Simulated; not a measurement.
# AlSiH₂ (quartet): trial inputs and their diagnosis at scale of all distances = 2.352, part 2 of 3

Gaussian basis; the settings change from run to run.

## Step 3: Attempt 2

The input, in.yaml:

```yaml
crystal:
  periodic: [false, false, false]
  atoms:
    - {symbol: Si, position_ang: [0.000000, 0.000000, 2.938420]}
    - {symbol: Al, position_ang: [0.000000, 0.000000, -2.726871]}
    - {symbol: H, position_ang: [0.000000, 3.305665, -4.440655]}
    - {symbol: H, position_ang: [0.000000, -3.305665, -4.440655]}
basis:
  gaussian: {orbitals: STO-3G, fitting: {mean_field: def2-universal-jkfit}}
magnetization: {spin_polarized: false, initial_magnetization: 3}
hamiltonian: {xc: {name: B3LYP}}
correlation: {method: ccsdt, electrons: outside_noble_gas}
scf: {lower_state_search: full}
```

Started as:

```bash
$ dft run in.yaml --threads 1 --pin off --events-out ev --progress --plain --max-ram 2393MiB
```

The log of the run:

```text
Functional definition: B3LYP
  name "B3LYP"
  cite "Stephens, Devlin, Chabalowski & Frisch, J. Phys. Chem. 98, 11623 (1994) doi:10.1021/j100096a001"
  cite "Becke, Phys. Rev. A 38, 3098 (1988) doi:10.1103/PhysRevA.38.3098"
  cite "Lee, Yang & Parr, Phys. Rev. B 37, 785 (1988) doi:10.1103/PhysRevB.37.785"
  cite "Vosko, Wilk & Nusair, Can. J. Phys. 58, 1200 (1980) doi:10.1139/p80-159"
  parameter a0 = 0.2
  parameter ax = 0.72
  parameter ac = 0.81
  exchange = (1 - a0 - ax)*slater_x + ax*b88_x + a0*exact_x
  correlation = (1 - ac)*vwn_rpa_c + ac*lyp_c
292 factors; integrals over basis functions are off by at most 7.9e-3 eV
mean field evaluation 1: about -14312.4471 eV, gradient 2.0e1 eV
mean field evaluation 2: about -14312.4467 eV, gradient 2.0e1 eV
mean field evaluation 4: about -14274.1390 eV, gradient 3.9e1 eV
mean field evaluation 8: about -14318.8262 eV, gradient 4.0e-1 eV
mean field evaluation 16: about -14318.9090 eV, gradient 4.5e-6 eV
mean field evaluation 32: about -14318.9116 eV, gradient 1.7e-5 eV
mean field evaluation 64: about -14318.9104 eV, gradient 1.5e-2 eV
mean field evaluation 96: about -14313.6799 eV, gradient 2.5e1 eV
mean field evaluation 128: about -14287.3406 eV, gradient 1.6e1 eV
mean field evaluation 160: about -14318.6580 eV, gradient 1.3e0 eV
mean field evaluation 192: about -14318.9113 eV, gradient 2.3e-3 eV
mean field evaluation 224: about -14242.1116 eV, gradient 1.7e1 eV
mean field evaluation 256: about -14318.9094 eV, gradient 2.3e-3 eV
mean field -14318.91162151 eV, -526.2102963838 hartree, gradient 3.1e-10 eV, S^2 3.750000; 15 other end points of the search recorded, 0 dependent functions left out
unrestricted determinant -14293.04813664 eV, -525.2598308453 hartree, S^2 4.7340
10 core orbitals not correlated: weight in the atoms' cores, before any rotation towards them, 1.000 or more for the frozen orbitals, at most 0.000 for the correlated occupied ones
reference -14289.21377160 eV, -525.1189205294 hartree; 6, 3 occupied and 4, 7 virtual orbitals, 292 factors
second order -2.59367064 eV of doubles, -1.05629315 eV of singles
cycle   1  -1.97585697 eV  change   -7.4e-1 eV  update   1.1e-1
cycle   2  -2.44919863 eV  change   -4.7e-1 eV  update   8.7e-2
cycle   3  -2.77691276 eV  change   -3.3e-1 eV  update   8.0e-2
cycle   4  -3.02300452 eV  change   -2.5e-1 eV  update   7.6e-2
cycle   5  -3.22057643 eV  change   -2.0e-1 eV  update   7.4e-2
cycle   6  -3.38715527 eV  change   -1.7e-1 eV  update   7.2e-2
cycle   7  -3.53240840 eV  change   -1.5e-1 eV  update   7.0e-2
cycle   8  -3.66190496 eV  change   -1.3e-1 eV  update   6.7e-2
cycle   9  -3.77897609 eV  change   -1.2e-1 eV  update   6.4e-2
cycle  10  -3.88567967 eV  change   -1.1e-1 eV  update   6.1e-2
cycle  11  -3.98333198 eV  change   -9.8e-2 eV  update   5.7e-2
cycle  12  -4.07281622 eV  change   -8.9e-2 eV  update   5.3e-2
cycle  13  -4.94429552 eV  change   -8.7e-1 eV  update   5.0e-2
cycle  14  -5.08992020 eV  change   -1.5e-1 eV  update   5.1e-2
cycle  15  -4.75966086 eV  change    3.3e-1 eV  update   2.2e-2
cycle  16  -4.90425440 eV  change   -1.4e-1 eV  update   3.0e-2
cycle  17  -4.88413053 eV  change    2.0e-2 eV  update   1.0e-2
cycle  18  -4.87443896 eV  change    9.7e-3 eV  update   3.0e-3
cycle  19  -4.88810923 eV  change   -1.4e-2 eV  update   1.9e-3
cycle  20  -4.88612577 eV  change    2.0e-3 eV  update   5.7e-3
cycle  21  -4.88552416 eV  change    6.0e-4 eV  update   4.8e-3
cycle  22  -4.87507559 eV  change    1.0e-2 eV  update   4.7e-3
cycle  23  -4.87000913 eV  change    5.1e-3 eV  update   1.0e-3
cycle  24  -4.87220857 eV  change   -2.2e-3 eV  update   1.0e-3
cycle  25  -4.87191021 eV  change    3.0e-4 eV  update   8.1e-4
cycle  26  -4.87204025 eV  change   -1.3e-4 eV  update   8.0e-4
cycle  27  -4.87552453 eV  change   -3.5e-3 eV  update   7.4e-4
cycle  28  -4.87854141 eV  change   -3.0e-3 eV  update   1.5e-3
cycle  29  -4.88162806 eV  change   -3.1e-3 eV  update   2.9e-3
cycle  30  -4.87711129 eV  change    4.5e-3 eV  update   4.3e-3
cycle  31  -4.87618358 eV  change    9.3e-4 eV  update   2.1e-3
cycle  32  -4.87500159 eV  change    1.2e-3 eV  update   1.8e-3
cycle  33  -4.87388637 eV  change    1.1e-3 eV  update   1.2e-3
cycle  34  -4.87553132 eV  change   -1.6e-3 eV  update   4.3e-4
cycle  35  -4.87567877 eV  change   -1.5e-4 eV  update   6.7e-4
cycle  36  -4.87475973 eV  change    9.2e-4 eV  update   5.6e-4
cycle  37  -4.87491531 eV  change   -1.6e-4 eV  update   4.3e-4
cycle  38  -4.87458501 eV  change    3.3e-4 eV  update   4.0e-4
cycle  39  -4.87497130 eV  change   -3.9e-4 eV  update   4.2e-4
cycle  40  -4.87524980 eV  change   -2.8e-4 eV  update   3.9e-4
cycle  41  -4.87505362 eV  change    2.0e-4 eV  update   3.8e-4
cycle  42  -4.87547499 eV  change   -4.2e-4 eV  update   4.0e-4
cycle  43  -4.87531603 eV  change    1.6e-4 eV  update   4.7e-4
cycle  44  -4.87566927 eV  change   -3.5e-4 eV  update   4.5e-4
cycle  45  -4.87547139 eV  change    2.0e-4 eV  update   4.7e-4
cycle  46  -4.87547678 eV  change   -5.4e-6 eV  update   5.5e-4
cycle  47  -4.87579003 eV  change   -3.1e-4 eV  update   5.6e-4
cycle  48  -4.87573833 eV  change    5.2e-5 eV  update   6.2e-4
cycle  49  -4.87646763 eV  change   -7.3e-4 eV  update   5.8e-4
cycle  50  -4.87633836 eV  change    1.3e-4 eV  update   4.3e-4
cycle  51  -4.87581187 eV  change    5.3e-4 eV  update   3.9e-4
cycle  52  -4.87621833 eV  change   -4.1e-4 eV  update   3.1e-4
cycle  53  -4.87569240 eV  change    5.3e-4 eV  update   3.1e-4
cycle  54  -4.87596177 eV  change   -2.7e-4 eV  update   3.0e-4
cycle  55  -4.87580330 eV  change    1.6e-4 eV  update   2.9e-4
cycle  56  -4.87566775 eV  change    1.4e-4 eV  update   2.9e-4
cycle  57  -4.87564759 eV  change    2.0e-5 eV  update   2.9e-4
cycle  58  -4.87583701 eV  change   -1.9e-4 eV  update   2.9e-4
cycle  59  -4.87585560 eV  change   -1.9e-5 eV  update   2.9e-4
cycle  60  -4.87568878 eV  change    1.7e-4 eV  update   2.9e-4
cycle  61  -4.87573290 eV  change   -4.4e-5 eV  update   2.9e-4
cycle  62  -4.87579767 eV  change   -6.5e-5 eV  update   2.9e-4
cycle  63  -4.87581781 eV  change   -2.0e-5 eV  update   2.8e-4
cycle  64  -4.87606411 eV  change   -2.5e-4 eV  update   2.8e-4
cycle  65  -4.87604760 eV  change    1.7e-5 eV  update   2.7e-4
cycle  66  -4.87621027 eV  change   -1.6e-4 eV  update   2.8e-4
cycle  67  -4.87588006 eV  change    3.3e-4 eV  update   2.6e-4
cycle  68  -4.87588784 eV  change   -7.8e-6 eV  update   2.8e-4
cycle  69  -4.87570822 eV  change    1.8e-4 eV  update   2.6e-4
cycle  70  -4.87589172 eV  change   -1.8e-4 eV  update   2.5e-4
cycle  71  -4.87561028 eV  change    2.8e-4 eV  update   3.0e-4
cycle  72  -4.87565979 eV  change   -5.0e-5 eV  update   2.4e-4
cycle  73  -4.87580740 eV  change   -1.5e-4 eV  update   2.2e-4
cycle  74  -4.87637333 eV  change   -5.7e-4 eV  update   2.1e-4
cycle  75  -4.87646884 eV  change   -9.6e-5 eV  update   2.4e-4
cycle  76  -4.87602594 eV  change    4.4e-4 eV  update   2.3e-4
cycle  77  -4.87714046 eV  change   -1.1e-3 eV  update   1.9e-4
cycle  78  -4.87609141 eV  change    1.0e-3 eV  update   3.4e-4
cycle  79  -4.87637362 eV  change   -2.8e-4 eV  update   1.3e-4
cycle  80  -4.87613965 eV  change    2.3e-4 eV  update   1.8e-4
cycle  81  -4.87624109 eV  change   -1.0e-4 eV  update   1.2e-4
cycle  82  -4.87636936 eV  change   -1.3e-4 eV  update   1.2e-4
cycle  83  -4.87645755 eV  change   -8.8e-5 eV  update   1.1e-4
cycle  84  -4.87641871 eV  change    3.9e-5 eV  update   1.2e-4
cycle  85  -4.87640082 eV  change    1.8e-5 eV  update   1.2e-4
cycle  86  -4.87641907 eV  change   -1.8e-5 eV  update   1.1e-4
cycle  87  -4.87638211 eV  change    3.7e-5 eV  update   1.1e-4
cycle  88  -4.87641823 eV  change   -3.6e-5 eV  update   1.1e-4
cycle  89  -4.87640499 eV  change    1.3e-5 eV  update   1.1e-4
cycle  90  -4.87640693 eV  change   -1.9e-6 eV  update   1.1e-4
cycle  91  -4.87640022 eV  change    6.7e-6 eV  update   1.1e-4
cycle  92  -4.87639034 eV  change    9.9e-6 eV  update   1.1e-4
cycle  93  -4.87639521 eV  change   -4.9e-6 eV  update   1.1e-4
cycle  94  -4.87639953 eV  change   -4.3e-6 eV  update   1.1e-4
cycle  95  -4.87649292 eV  change   -9.3e-5 eV  update   1.1e-4
cycle  96  -4.87656115 eV  change   -6.8e-5 eV  update   1.0e-4
cycle  97  -4.87655991 eV  change    1.2e-6 eV  update   1.0e-4
cycle  98  -4.87654596 eV  change    1.4e-5 eV  update   9.8e-5
cycle  99  -4.87653046 eV  change    1.6e-5 eV  update   9.7e-5
cycle 100  -4.87649584 eV  change    3.5e-5 eV  update   9.1e-5
cycle 101  -4.87648488 eV  change    1.1e-5 eV  update   9.0e-5
cycle 102  -4.87656604 eV  change   -8.1e-5 eV  update   8.5e-5
cycle 103  -4.87659923 eV  change   -3.3e-5 eV  update   9.1e-5
cycle 104  -4.87662736 eV  change   -2.8e-5 eV  update   8.9e-5
cycle 105  -4.87661462 eV  change    1.3e-5 eV  update   9.1e-5
cycle 106  -4.87664084 eV  change   -2.6e-5 eV  update   9.2e-5
cycle 107  -4.87649888 eV  change    1.4e-4 eV  update   8.6e-5
cycle 108  -4.87655344 eV  change   -5.5e-5 eV  update   1.2e-4
cycle 109  -4.87647199 eV  change    8.1e-5 eV  update   7.5e-5
cycle 110  -4.87644474 eV  change    2.7e-5 eV  update   5.8e-5
cycle 111  -4.87645709 eV  change   -1.2e-5 eV  update   5.1e-5
cycle 112  -4.87649162 eV  change   -3.5e-5 eV  update   4.2e-5
cycle 113  -4.87658429 eV  change   -9.3e-5 eV  update   4.2e-5
cycle 114  -4.87657567 eV  change    8.6e-6 eV  update   4.1e-5
cycle 115  -4.87658386 eV  change   -8.2e-6 eV  update   3.9e-5
cycle 116  -4.87657130 eV  change    1.3e-5 eV  update   3.7e-5
cycle 117  -4.87654531 eV  change    2.6e-5 eV  update   3.7e-5
cycle 118  -4.87654531 eV  change  -5.5e-11 eV  update   3.7e-5
cycle 119  -4.87655101 eV  change   -5.7e-6 eV  update   3.7e-5
cycle 120  -4.87654530 eV  change    5.7e-6 eV  update   3.6e-5
cycle 121  -4.87654584 eV  change   -5.5e-7 eV  update   3.6e-5
cycle 122  -4.87654548 eV  change    3.6e-7 eV  update   3.5e-5
cycle 123  -4.87654180 eV  change    3.7e-6 eV  update   3.5e-5
cycle 124  -4.87654816 eV  change   -6.4e-6 eV  update   3.5e-5
cycle 125  -4.87655075 eV  change   -2.6e-6 eV  update   3.5e-5
cycle 126  -4.87655067 eV  change    7.2e-8 eV  update   3.5e-5
cycle 127  -4.87655196 eV  change   -1.3e-6 eV  update   3.5e-5
cycle 128  -4.87654223 eV  change    9.7e-6 eV  update   3.5e-5
cycle 129  -4.87653005 eV  change    1.2e-5 eV  update   3.5e-5
cycle 130  -4.87652572 eV  change    4.3e-6 eV  update   3.5e-5
cycle 131  -4.87652366 eV  change    2.1e-6 eV  update   3.5e-5
cycle 132  -4.87652488 eV  change   -1.2e-6 eV  update   3.5e-5
cycle 133  -4.87652588 eV  change   -1.0e-6 eV  update   3.5e-5
cycle 134  -4.87653199 eV  change   -6.1e-6 eV  update   3.5e-5
cycle 135  -4.87653327 eV  change   -1.3e-6 eV  update   3.4e-5
cycle 136  -4.87653405 eV  change   -7.8e-7 eV  update   3.4e-5
cycle 137  -4.87652392 eV  change    1.0e-5 eV  update   3.5e-5
cycle 138  -4.87651961 eV  change    4.3e-6 eV  update   3.5e-5
cycle 139  -4.87651977 eV  change   -1.7e-7 eV  update   3.5e-5
cycle 140  -4.87651933 eV  change    4.5e-7 eV  update   3.5e-5
cycle 141  -4.87651791 eV  change    1.4e-6 eV  update   3.4e-5
cycle 142  -4.87652383 eV  change   -5.9e-6 eV  update   3.4e-5
cycle 143  -4.87651690 eV  change    6.9e-6 eV  update   3.4e-5
cycle 144  -4.87651603 eV  change    8.6e-7 eV  update   3.4e-5
cycle 145  -4.87651769 eV  change   -1.7e-6 eV  update   3.4e-5
cycle 146  -4.87652088 eV  change   -3.2e-6 eV  update   3.4e-5
cycle 147  -4.87651881 eV  change    2.1e-6 eV  update   3.4e-5
cycle 148  -4.87651591 eV  change    2.9e-6 eV  update   3.4e-5
cycle 149  -4.87651484 eV  change    1.1e-6 eV  update   3.5e-5
cycle 150  -4.87650271 eV  change    1.2e-5 eV  update   3.5e-5
cycle 151  -4.87649758 eV  change    5.1e-6 eV  update   3.3e-5
cycle 152  -4.87652407 eV  change   -2.6e-5 eV  update   3.1e-5
cycle 153  -4.87654632 eV  change   -2.2e-5 eV  update   2.9e-5
cycle 154  -4.87657102 eV  change   -2.5e-5 eV  update   2.8e-5
cycle 155  -4.87657234 eV  change   -1.3e-6 eV  update   2.8e-5
cycle 156  -4.87656126 eV  change    1.1e-5 eV  update   2.8e-5
cycle 157  -4.87656319 eV  change   -1.9e-6 eV  update   2.8e-5
cycle 158  -4.87656325 eV  change   -6.5e-8 eV  update   2.8e-5
cycle 159  -4.87656965 eV  change   -6.4e-6 eV  update   2.8e-5
cycle 160  -4.87656951 eV  change    1.3e-7 eV  update   2.8e-5
cycle 161  -4.87656905 eV  change    4.7e-7 eV  update   2.8e-5
cycle 162  -4.87656953 eV  change   -4.8e-7 eV  update   2.8e-5
cycle 163  -4.87657034 eV  change   -8.1e-7 eV  update   2.8e-5
cycle 164  -4.87656961 eV  change    7.3e-7 eV  update   2.8e-5
cycle 165  -4.87656886 eV  change    7.5e-7 eV  update   2.8e-5
cycle 166  -4.87656487 eV  change    4.0e-6 eV  update   2.7e-5
cycle 167  -4.87656051 eV  change    4.4e-6 eV  update   2.7e-5
cycle 168  -4.87655844 eV  change    2.1e-6 eV  update   2.9e-5
cycle 169  -4.87656099 eV  change   -2.5e-6 eV  update   2.6e-5
cycle 170  -4.87657177 eV  change   -1.1e-5 eV  update   2.5e-5
cycle 171  -4.87661543 eV  change   -4.4e-5 eV  update   2.5e-5
cycle 172  -4.87661441 eV  change    1.0e-6 eV  update   2.5e-5
cycle 173  -4.87661470 eV  change   -2.8e-7 eV  update   2.5e-5
cycle 174  -4.87661022 eV  change    4.5e-6 eV  update   2.4e-5
cycle 175  -4.87660495 eV  change    5.3e-6 eV  update   2.5e-5
cycle 176  -4.87659867 eV  change    6.3e-6 eV  update   2.4e-5
cycle 177  -4.87660077 eV  change   -2.1e-6 eV  update   2.5e-5
cycle 178  -4.87660026 eV  change    5.1e-7 eV  update   2.4e-5
cycle 179  -4.87659299 eV  change    7.3e-6 eV  update   2.6e-5
cycle 180  -4.87659521 eV  change   -2.2e-6 eV  update   2.4e-5
cycle 181  -4.87661046 eV  change   -1.5e-5 eV  update   2.4e-5
cycle 182  -4.87661797 eV  change   -7.5e-6 eV  update   2.3e-5
cycle 183  -4.87661522 eV  change    2.7e-6 eV  update   2.3e-5
cycle 184  -4.87662036 eV  change   -5.1e-6 eV  update   2.4e-5
cycle 185  -4.87662958 eV  change   -9.2e-6 eV  update   2.4e-5
cycle 186  -4.87663078 eV  change   -1.2e-6 eV  update   2.2e-5
cycle 187  -4.87662769 eV  change    3.1e-6 eV  update   2.2e-5
cycle 188  -4.87662647 eV  change    1.2e-6 eV  update   2.2e-5
cycle 189  -4.87662588 eV  change    6.0e-7 eV  update   2.2e-5
cycle 190  -4.87662538 eV  change    5.0e-7 eV  update   2.2e-5
cycle 191  -4.87662295 eV  change    2.4e-6 eV  update   2.2e-5
cycle 192  -4.87662522 eV  change   -2.3e-6 eV  update   2.2e-5
cycle 193  -4.87662336 eV  change    1.9e-6 eV  update   2.2e-5
cycle 194  -4.87662112 eV  change    2.2e-6 eV  update   2.2e-5
cycle 195  -4.87662110 eV  change    1.3e-8 eV  update   2.2e-5
cycle 196  -4.87662044 eV  change    6.6e-7 eV  update   2.2e-5
cycle 197  -4.87662142 eV  change   -9.8e-7 eV  update   2.2e-5
cycle 198  -4.87662161 eV  change   -1.9e-7 eV  update   2.2e-5
cycle 199  -4.87662557 eV  change   -4.0e-6 eV  update   2.2e-5
cycle 200  -4.87662586 eV  change   -2.8e-7 eV  update   2.2e-5
cycle 201  -4.87662561 eV  change    2.5e-7 eV  update   2.2e-5
cycle 202  -4.87662854 eV  change   -2.9e-6 eV  update   2.2e-5
cycle 203  -4.87662769 eV  change    8.5e-7 eV  update   2.2e-5
cycle 204  -4.87662905 eV  change   -1.4e-6 eV  update   2.2e-5
cycle 205  -4.87662772 eV  change    1.3e-6 eV  update   2.2e-5
cycle 206  -4.87662837 eV  change   -6.5e-7 eV  update   2.3e-5
cycle 207  -4.87663173 eV  change   -3.4e-6 eV  update   2.3e-5
cycle 208  -4.87662528 eV  change    6.4e-6 eV  update   2.2e-5
cycle 209  -4.87662791 eV  change   -2.6e-6 eV  update   2.2e-5
cycle 210  -4.87663070 eV  change   -2.8e-6 eV  update   2.2e-5
cycle 211  -4.87663115 eV  change   -4.5e-7 eV  update   2.2e-5
cycle 212  -4.87662972 eV  change    1.4e-6 eV  update   2.2e-5
cycle 213  -4.87663383 eV  change   -4.1e-6 eV  update   2.2e-5
cycle 214  -4.87663656 eV  change   -2.7e-6 eV  update   2.3e-5
cycle 215  -4.87663581 eV  change    7.5e-7 eV  update   2.2e-5
cycle 216  -4.87663753 eV  change   -1.7e-6 eV  update   2.2e-5
cycle 217  -4.87664345 eV  change   -5.9e-6 eV  update   2.4e-5
cycle 218  -4.87664284 eV  change    6.1e-7 eV  update   2.2e-5
cycle 219  -4.87664422 eV  change   -1.4e-6 eV  update   2.2e-5
cycle 220  -4.87664175 eV  change    2.5e-6 eV  update   2.2e-5
cycle 221  -4.87664335 eV  change   -1.6e-6 eV  update   2.2e-5
cycle 222  -4.87663641 eV  change    6.9e-6 eV  update   2.2e-5
cycle 223  -4.87663677 eV  change   -3.6e-7 eV  update   2.2e-5
cycle 224  -4.87663294 eV  change    3.8e-6 eV  update   2.2e-5
cycle 225  -4.87662595 eV  change    7.0e-6 eV  update   2.3e-5
cycle 226  -4.87662795 eV  change   -2.0e-6 eV  update   2.4e-5
cycle 227  -4.87662710 eV  change    8.5e-7 eV  update   2.1e-5
cycle 228  -4.87662981 eV  change   -2.7e-6 eV  update   2.1e-5
cycle 229  -4.87662967 eV  change    1.4e-7 eV  update   2.1e-5
cycle 230  -4.87662880 eV  change    8.7e-7 eV  update   2.1e-5
cycle 231  -4.87662919 eV  change   -3.9e-7 eV  update   2.1e-5
cycle 232  -4.87662842 eV  change    7.6e-7 eV  update   2.1e-5
cycle 233  -4.87662862 eV  change   -2.0e-7 eV  update   2.1e-5
cycle 234  -4.87662911 eV  change   -4.9e-7 eV  update   2.1e-5
cycle 235  -4.87662872 eV  change    3.9e-7 eV  update   2.1e-5
cycle 236  -4.87662658 eV  change    2.1e-6 eV  update   2.1e-5
cycle 237  -4.87662762 eV  change   -1.0e-6 eV  update   2.1e-5
cycle 238  -4.87662727 eV  change    3.5e-7 eV  update   2.1e-5
cycle 239  -4.87662161 eV  change    5.7e-6 eV  update   2.0e-5
cycle 240  -4.87662182 eV  change   -2.1e-7 eV  update   2.1e-5
cycle 241  -4.87661995 eV  change    1.9e-6 eV  update   2.1e-5
cycle 242  -4.87661261 eV  change    7.3e-6 eV  update   2.1e-5
cycle 243  -4.87661129 eV  change    1.3e-6 eV  update   2.1e-5
cycle 244  -4.87661205 eV  change   -7.5e-7 eV  update   2.1e-5
cycle 245  -4.87660968 eV  change    2.4e-6 eV  update   2.1e-5
cycle 246  -4.87661541 eV  change   -5.7e-6 eV  update   2.1e-5
cycle 247  -4.87661986 eV  change   -4.5e-6 eV  update   2.1e-5
cycle 248  -4.87663024 eV  change   -1.0e-5 eV  update   2.0e-5
cycle 249  -4.87663118 eV  change   -9.4e-7 eV  update   2.2e-5
cycle 250  -4.87663333 eV  change   -2.2e-6 eV  update   2.0e-5
cycle 251  -4.87663591 eV  change   -2.6e-6 eV  update   2.0e-5
cycle 252  -4.87664084 eV  change   -4.9e-6 eV  update   2.0e-5
cycle 253  -4.87664240 eV  change   -1.6e-6 eV  update   2.0e-5
cycle 254  -4.87664308 eV  change   -6.8e-7 eV  update   2.0e-5
cycle 255  -4.87664262 eV  change    4.6e-7 eV  update   2.0e-5
cycle 256  -4.87664134 eV  change    1.3e-6 eV  update   2.0e-5
cycle 257  -4.87664001 eV  change    1.3e-6 eV  update   2.0e-5
cycle 258  -4.87663830 eV  change    1.7e-6 eV  update   2.0e-5
cycle 259  -4.87663860 eV  change   -3.1e-7 eV  update   2.0e-5
cycle 260  -4.87663759 eV  change    1.0e-6 eV  update   2.0e-5
cycle 261  -4.87664015 eV  change   -2.6e-6 eV  update   2.0e-5
cycle 262  -4.87663974 eV  change    4.1e-7 eV  update   2.0e-5
cycle 263  -4.87664382 eV  change   -4.1e-6 eV  update   2.0e-5
cycle 264  -4.87664452 eV  change   -7.0e-7 eV  update   2.1e-5
cycle 265  -4.87664198 eV  change    2.5e-6 eV  update   2.0e-5
cycle 266  -4.87663961 eV  change    2.4e-6 eV  update   2.0e-5
cycle 267  -4.87664100 eV  change   -1.4e-6 eV  update   1.9e-5
cycle 268  -4.87663937 eV  change    1.6e-6 eV  update   1.9e-5
cycle 269  -4.87664159 eV  change   -2.2e-6 eV  update   1.9e-5
cycle 270  -4.87663956 eV  change    2.0e-6 eV  update   1.9e-5
cycle 271  -4.87663869 eV  change    8.7e-7 eV  update   2.0e-5
cycle 272  -4.87663773 eV  change    9.6e-7 eV  update   2.0e-5
cycle 273  -4.87664168 eV  change   -3.9e-6 eV  update   1.9e-5
cycle 274  -4.87664163 eV  change    5.1e-8 eV  update   1.9e-5
cycle 275  -4.87664077 eV  change    8.6e-7 eV  update   1.9e-5
cycle 276  -4.87664136 eV  change   -5.9e-7 eV  update   1.9e-5
cycle 277  -4.87664274 eV  change   -1.4e-6 eV  update   1.9e-5
cycle 278  -4.87664364 eV  change   -9.0e-7 eV  update   2.0e-5
cycle 279  -4.87664494 eV  change   -1.3e-6 eV  update   1.9e-5
cycle 280  -4.87664303 eV  change    1.9e-6 eV  update   1.9e-5
cycle 281  -4.87664517 eV  change   -2.1e-6 eV  update   1.9e-5
cycle 282  -4.87664208 eV  change    3.1e-6 eV  update   1.9e-5
cycle 283  -4.87664430 eV  change   -2.2e-6 eV  update   1.9e-5
cycle 284  -4.87664445 eV  change   -1.5e-7 eV  update   1.9e-5
cycle 285  -4.87664292 eV  change    1.5e-6 eV  update   1.9e-5
cycle 286  -4.87664306 eV  change   -1.4e-7 eV  update   1.9e-5
cycle 287  -4.87664330 eV  change   -2.4e-7 eV  update   1.9e-5
cycle 288  -4.87664231 eV  change    1.0e-6 eV  update   2.0e-5
cycle 289  -4.87664268 eV  change   -3.8e-7 eV  update   1.9e-5
cycle 290  -4.87664170 eV  change    9.8e-7 eV  update   1.9e-5
cycle 291  -4.87664313 eV  change   -1.4e-6 eV  update   1.9e-5
cycle 292  -4.87664001 eV  change    3.1e-6 eV  update   1.9e-5
cycle 293  -4.87664200 eV  change   -2.0e-6 eV  update   1.9e-5
cycle 294  -4.87664185 eV  change    1.4e-7 eV  update   1.9e-5
cycle 295  -4.87664187 eV  change   -2.0e-8 eV  update   1.9e-5
cycle 296  -4.87664136 eV  change    5.1e-7 eV  update   1.9e-5
cycle 297  -4.87664282 eV  change   -1.5e-6 eV  update   1.9e-5
cycle 298  -4.87664217 eV  change    6.5e-7 eV  update   1.9e-5
cycle 299  -4.87664169 eV  change    4.8e-7 eV  update   1.9e-5
Error: not converged in 300 cycles: update norm 1.903e-5, energy change -7.323e-8 eV, smallest ratio of the change in the update to the step in singles and doubles: 1.0e-3
```

It took 21 s on 1 thread of Arm Neoverse N1, shared host.

What is wrong: The run did not converge. It says: «not converged in 300 cycles: update norm 1.903e-5, energy change -7.323e-8 eV, smallest ratio of the change in the update to the step in singles and doubles: 1.0e-3». 

(Continued in part 3 of 3.)
